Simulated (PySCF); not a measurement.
# 1,4-butanediol (C4H10O2): electronic excitations at several levels of theory, part 2 of 2

PySCF 2.14.0. Atoms count from 0.

### 6 Ultraviolet spectrum: B3LYP/def2-SVPD

Job settings and geometry (Å):

```
{"job": {"kind": "uv", "xc": "B3LYP", "basis": "def2-SVPD", "ip": true}, "charge": 0, "multiplicity": 1}
O      1.996351    -0.815811    -0.199401
C      1.312991     0.221911    -0.859524
C      0.481553     0.984422     0.151824
C     -0.446597     0.096271     0.976256
C     -1.323920    -0.821774     0.140059
O     -2.020281    -0.154933    -0.883856
H      2.470049    -1.333301    -0.856604
H      0.643528    -0.171434    -1.649464
H      2.015760     0.922850    -1.353138
H     -0.106194     1.735227    -0.400699
H      1.149010     1.537928     0.832772
H     -1.079193     0.734980     1.619667
H      0.152758    -0.531018     1.655305
H     -2.012576    -1.382770     0.803193
H     -0.692153    -1.573748    -0.358049
H     -2.575448     0.517280    -0.474759
```

Method: TDDFT B3LYP/def2-SVPD, vertical, gas phase, core orbitals frozen in the response.

Log:

```text
coarse grid: 12720 points
cycle   1  E = -308.4648105843  dE =  5.384e-01  |g| = 8.638e-01  |ddm| = 5.272e+00
cycle   2  E = -308.2120281216  dE =  2.528e-01  |g| = 1.437e+00  |ddm| = 2.069e+00
cycle   3  E = -308.6122731746  dE = -4.002e-01  |g| = 8.582e-02  |ddm| = 1.236e+00
cycle   4  E = -308.6134370471  dE = -1.164e-03  |g| = 4.350e-02  |ddm| = 1.585e-01
cycle   5  E = -308.6138903210  dE = -4.533e-04  |g| = 9.227e-03  |ddm| = 6.053e-02
cycle   6  E = -308.6139102921  dE = -1.997e-05  |g| = 9.197e-04  |ddm| = 1.823e-02
cycle   7  E = -308.6139104586  dE = -1.665e-07  |g| = 4.117e-04  |ddm| = 2.353e-03
final grid: 120968 points
cycle   8  E = -308.6809595271  dE = -6.651e-05  |g| = 5.735e-03  |ddm| = 1.454e-01
cycle   9  E = -308.6809540584  dE =  5.469e-06  |g| = 7.570e-03  |ddm| = 1.782e-02
cycle  10  E = -308.6809677006  dE = -1.364e-05  |g| = 7.135e-04  |ddm| = 8.461e-03
cycle  11  E = -308.6809677843  dE = -8.369e-08  |g| = 2.898e-04  |ddm| = 1.325e-03
cycle  12  E = -308.6809677998  dE = -1.552e-08  |g| = 7.221e-05  |ddm| = 3.533e-04
cycle  13  E = -308.6809678010  dE = -1.146e-09  |g| = 1.005e-05  |ddm| = 1.488e-04
cycle  14  E = -308.6809678010  dE = -2.046e-11  |g| = 3.860e-06  |ddm| = 2.195e-05
converged SCF energy = -308.6809678010

Static polarisability (au): isotropic 60.929, principal 58.070 59.802 64.916

Singlet excitations
state   eV       nm        f      main configurations
  1   6.5196    190.2   0.00043   H->L 0.86, H-1->L+1 0.11
  2   6.6805    185.6   0.00712   H-1->L 0.55, H->L+1 0.42
  3   7.2367    171.3   0.00280   H->L+1 0.55, H-1->L 0.41
  4   7.3847    167.9   0.00267   H-1->L+1 0.82, H->L 0.11
  5   7.7225    160.5   0.03214   H->L+2 0.77, H-2->L 0.19
  6   7.7712    159.5   0.01623   H-2->L 0.71, H->L+2 0.17
  7   7.8559    157.8   0.01076   H->L+3 0.87
  8   8.0165    154.7   0.00776   H-1->L+2 0.75, H->L+4 0.21
  9   8.1341    152.4   0.01203   H-2->L+1 0.70, H-3->L 0.09
 10   8.1554    152.0   0.01879   H-1->L+3 0.82

Triplet excitations (Tamm-Dancoff, eV): 6.2973 6.4173 7.2039 7.2879
Vertical ionisation energy (delta-SCF) = 9.6374 eV
```

Wall time 2.1 min (1 thread of Intel Xeon 6975P-C, shared host); peak memory 0.84 GiB.

In short: HOMO -7.48 eV, LUMO 0.07 eV; lowest singlet 6.52 eV.

### 7 Excited states and response: PBE0/def2-SVPD

Same as in step 6 but for these lines:

```diff
@@ -1,2 +1,2 @@
-{"job": {"kind": "uv", "xc": "B3LYP", "basis": "def2-SVPD", "ip": true}, "charge": 0, "multiplicity": 1}
+{"job": {"kind": "uv", "xc": "PBE0", "basis": "def2-SVPD", "ip": true}, "charge": 0, "multiplicity": 1}
 O      1.996351    -0.815811    -0.199401
```

Level: TDDFT PBE0/def2-SVPD, vertical, gas phase, core orbitals frozen in the response.

Log:

```text
coarse grid: 12720 points
cycle   1  E = -308.1472433951  dE =  5.478e-01  |g| = 7.830e-01  |ddm| = 4.949e+00
cycle   2  E = -308.0014388933  dE =  1.458e-01  |g| = 1.180e+00  |ddm| = 1.793e+00
cycle   3  E = -308.2689448815  dE = -2.675e-01  |g| = 6.850e-02  |ddm| = 1.028e+00
cycle   4  E = -308.2697028893  dE = -7.580e-04  |g| = 3.204e-02  |ddm| = 1.197e-01
cycle   5  E = -308.2699462555  dE = -2.434e-04  |g| = 7.202e-03  |ddm| = 4.690e-02
cycle   6  E = -308.2699584260  dE = -1.217e-05  |g| = 6.302e-04  |ddm| = 1.352e-02
cycle   7  E = -308.2699585108  dE = -8.480e-08  |g| = 2.636e-04  |ddm| = 1.676e-03
final grid: 120968 points
cycle   8  E = -308.3260232369  dE = -6.245e-05  |g| = 1.077e-02  |ddm| = 1.454e-01
cycle   9  E = -308.3260024709  dE =  2.077e-05  |g| = 1.499e-02  |ddm| = 2.862e-02
cycle  10  E = -308.3260482193  dE = -4.575e-05  |g| = 1.042e-03  |ddm| = 1.435e-02
cycle  11  E = -308.3260484345  dE = -2.152e-07  |g| = 3.217e-04  |ddm| = 1.597e-03
cycle  12  E = -308.3260484566  dE = -2.209e-08  |g| = 7.096e-05  |ddm| = 5.266e-04
cycle  13  E = -308.3260484578  dE = -1.190e-09  |g| = 1.243e-05  |ddm| = 2.044e-04
cycle  14  E = -308.3260484578  dE = -3.104e-11  |g| = 4.359e-06  |ddm| = 2.472e-05
converged SCF energy = -308.3260484578

Static polarisability (au): isotropic 60.299, principal 57.440 59.146 64.310

Singlet excitations
state   eV       nm        f      main configurations
  1   6.7689    183.2   0.00029   H->L 0.82, H-1->L+1 0.14
  2   6.9208    179.1   0.00706   H-1->L 0.53, H->L+1 0.42
  3   7.6093    162.9   0.00508   H->L+1 0.53, H-1->L 0.41
  4   7.7323    160.3   0.00274   H-1->L+1 0.76, H->L 0.14
  5   7.9985    155.0   0.02516   H->L+2 0.55, H-2->L 0.40
  6   8.0495    154.0   0.02794   H-2->L 0.48, H->L+2 0.35, H->L+3 0.09
  7   8.1585    152.0   0.01302   H->L+3 0.82
  8   8.3075    149.2   0.00971   H-1->L+2 0.69, H->L+4 0.22
  9   8.4180    147.3   0.01285   H-2->L+1 0.69, H-3->L 0.10, H-4->L 0.10
 10   8.4609    146.5   0.01892   H-1->L+3 0.82

Triplet excitations (Tamm-Dancoff, eV): 6.5091 6.6252 7.5524 7.6049
Vertical ionisation energy (delta-SCF) = 9.6636 eV
```

It took 1.9 min on 1 thread of Intel Xeon 6975P-C, shared host; peak memory 0.84 GiB.

Key values: HOMO -7.69 eV, LUMO 0.40 eV; lowest singlet 6.77 eV.

### 8 Excited states and response: BHandHLYP/def2-SVPD

Same as in step 7 but for these lines:

```diff
@@ -1,2 +1,2 @@
-{"job": {"kind": "uv", "xc": "PBE0", "basis": "def2-SVPD", "ip": true}, "charge": 0, "multiplicity": 1}
+{"job": {"kind": "uv", "xc": "BHandHLYP", "basis": "def2-SVPD", "ip": true}, "charge": 0, "multiplicity": 1}
 O      1.996351    -0.815811    -0.199401
```

With the program's defaults for keys left out, this is: TDDFT BHandHLYP/def2-SVPD, vertical, gas phase, core orbitals frozen in the response.

Log:

```text
coarse grid: 12720 points
cycle   1  E = -308.3405529466  dE =  6.696e-01  |g| = 7.347e-01  |ddm| = 4.905e+00
cycle   2  E = -308.3260892010  dE =  1.446e-02  |g| = 8.181e-01  |ddm| = 1.559e+00
cycle   3  E = -308.4486190290  dE = -1.225e-01  |g| = 5.314e-02  |ddm| = 7.476e-01
cycle   4  E = -308.4491578287  dE = -5.388e-04  |g| = 1.792e-02  |ddm| = 8.635e-02
cycle   5  E = -308.4492293005  dE = -7.147e-05  |g| = 5.731e-03  |ddm| = 3.308e-02
cycle   6  E = -308.4492374795  dE = -8.179e-06  |g| = 5.902e-04  |ddm| = 8.827e-03
final grid: 120968 points
cycle   7  E = -308.4935500755  dE = -2.879e-05  |g| = 3.041e-03  |ddm| = 8.021e-02
cycle   8  E = -308.4935508560  dE = -7.805e-07  |g| = 2.608e-03  |ddm| = 1.032e-02
cycle   9  E = -308.4935525419  dE = -1.686e-06  |g| = 2.325e-04  |ddm| = 3.294e-03
cycle  10  E = -308.4935525539  dE = -1.204e-08  |g| = 1.237e-04  |ddm| = 6.243e-04
cycle  11  E = -308.4935525568  dE = -2.955e-09  |g| = 3.528e-05  |ddm| = 1.781e-04
cycle  12  E = -308.4935525571  dE = -2.715e-10  |g| = 5.420e-06  |ddm| = 5.731e-05
converged SCF energy = -308.4935525571

Static polarisability (au): isotropic 58.337, principal 55.581 57.354 62.076

Singlet excitations
state   eV       nm        f      main configurations
  1   7.3413    168.9   0.00010   H->L 0.56, H-1->L+1 0.25
  2   7.4428    166.6   0.00675   H->L+1 0.41, H-1->L 0.38, H->L 0.08
  3   8.6491    143.3   0.01650   H-2->L 0.44, H-1->L 0.21, H->L+1 0.15
  4   8.6795    142.8   0.00560   H-1->L+1 0.35, H->L 0.22, H->L+4 0.18
  5   8.7186    142.2   0.03333   H->L+2 0.37, H-2->L 0.30, H->L+1 0.09
  6   8.9010    139.3   0.03451   H->L+3 0.41, H->L+2 0.24, H->L+1 0.10
  7   9.0297    137.3   0.02023   H-2->L+1 0.46, H-4->L 0.18
  8   9.1427    135.6   0.01919   H->L+3 0.33, H-1->L 0.16, H->L+2 0.14
  9   9.2038    134.7   0.00511   H-1->L+2 0.40, H->L+5 0.14, H-1->L+1 0.12
 10   9.3430    132.7   0.01918   H-1->L+3 0.57, H->L+6 0.14

Triplet excitations (Tamm-Dancoff, eV): 7.0254 7.1132 8.3757 8.4329
Vertical ionisation energy (delta-SCF) = 10.2412 eV
```

Wall time 1.9 min (1 thread of Intel Xeon 6975P-C, shared host); peak memory 0.84 GiB.

Key values: HOMO -9.26 eV, LUMO 0.91 eV; lowest singlet 7.34 eV.

### 9 Comparing the runs: electronic excitations

Excitations and ground-state properties, with basis size and wall time:

```
                run  lowest singlet (eV)  brightest (eV)      f  gap (eV)  α (Å³)  μ (D)  functions     time
       HF/def2-SVPD                 8.41           10.12  0.095     14.13    8.27   0.62        206     28 s
      LDA/def2-SVPD                 5.78            6.90  0.027      5.74    9.49   0.58        206     78 s
      PBE/def2-SVPD                 5.76            6.84  0.026      5.72    9.37   0.56        206  1.8 min
    B3LYP/def2-SVPD                 6.52            7.72  0.032      7.55    9.03   0.59        206  2.1 min
     PBE0/def2-SVPD                 6.77            8.05  0.028      8.09    8.94   0.59        206  1.9 min
BHandHLYP/def2-SVPD                 7.34            8.90  0.035     10.17    8.64   0.61        206  1.9 min
```

Measured dipole: 3.93 D (unstated (gas or solution; conformer average); Muller, Mokrushina, Arlt, J. Chem. Eng. Data 57 (2012) 1231, supporting information).

### 10 Outcome

This closing draws on all 2 parts.

| quantity | value |
| --- | --- |
| point group | C1 |
| rotational constants (main isotopes) | 5.70, 2.09, 2.04 GHz |
| lowest singlet (HF/def2-SVPD) | 8.41 eV (147 nm), f = 0.000 |
| brightest single state of those computed | state 5, 10.12 eV, f = 0.095 |
| lowest triplet | 7.95 eV |
| vertical ionisation energy (ΔSCF) | 10.62 eV |
| range of the lowest singlet | 5.76 to 8.41 eV |

In words: Single values in the summary come from the first run of each kind that ended normally (HF/def2-SVPD), which need not be the best level. The start was shaken at random, so part of the energy gained undoes that. Relaxing lowered the energy by 1.285 eV in 8 steps; the close pair that moved most is C3–H12, from 0.976 to 1.102 Å. The lowest singlet, at 8.41 eV, is HOMO→LUMO 0.29, HOMO−1→LUMO+1 0.18 and is dark; of the 10 states computed, the strongest absorption comes from state 5 at 10.12 eV. The lowest triplet lies 0.46 eV below the lowest singlet (triplets in Tamm-Dancoff, singlets in full TDDFT). At HF/def2-SVPD, the highest states lie near or above the ionisation energy, where they hang on the basis. ΔSCF puts the ionisation energy at 10.62 eV, 1.02 eV below −ε(HOMO). The dipole moment, 0.62 D, compares with 3.93 D measured (one conformer here). The lowest singlet runs from 5.76 eV (PBE/def2-SVPD) to 8.41 eV (HF/def2-SVPD), while the orbital gap spans 5.72 to 14.13 eV: the excitation energy moves far less from run to run than the orbital gap does. The lowest state need not be the same one in every run. The runs solved for a few states only, so the brightest column depends on that window.
